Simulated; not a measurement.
Question: SnS2 (CdI2 type, space group No. 164) is relaxed with LDA (plane waves, PAW). What lattice parameters of the conventional cell result?

Answer: a = 3.632 Å, c = 5.701 Å.

Question: Give the free coordinates with the occupied sites.

Answer: In one choice of origin and axes:

```tsv
atom	site	symmetry	x	y	z
Sn	1a	-3m.	0.0000	0.0000	0.0000
S	2d	3m.	0.3333	0.6667	0.2574
```

Question: Is it a metal or does it have a gap at this level?

Answer: A gap of 1.02 eV, indirect.

Measured, for comparison: gap (eV) 2.18 [indirect; temperature not stated; as given in Joseph M. Gonzalez, Ivan I. Oleynik, Physical review. B. (2016), arXiv:1609.04381] against 1.02; a (Å) 3.646 [room temperature; as given in arXiv:1803.05430] against 3.632; c (Å) 5.893 [room temperature; as given in arXiv:1803.05430] against 5.701. The calculation is for a static lattice.

Space group P-3m1 (CdI2 type). Symmetry was held in the LDA relaxation. A crystal of weakly bound layers computed without a dispersion correction: the cell and the soft elastic constants depend strongly on that. Scalar-relativistic: spin–orbit coupling is off unless named, which matters more the heavier the elements.

Potentials: the later of the program's two PAW sets.
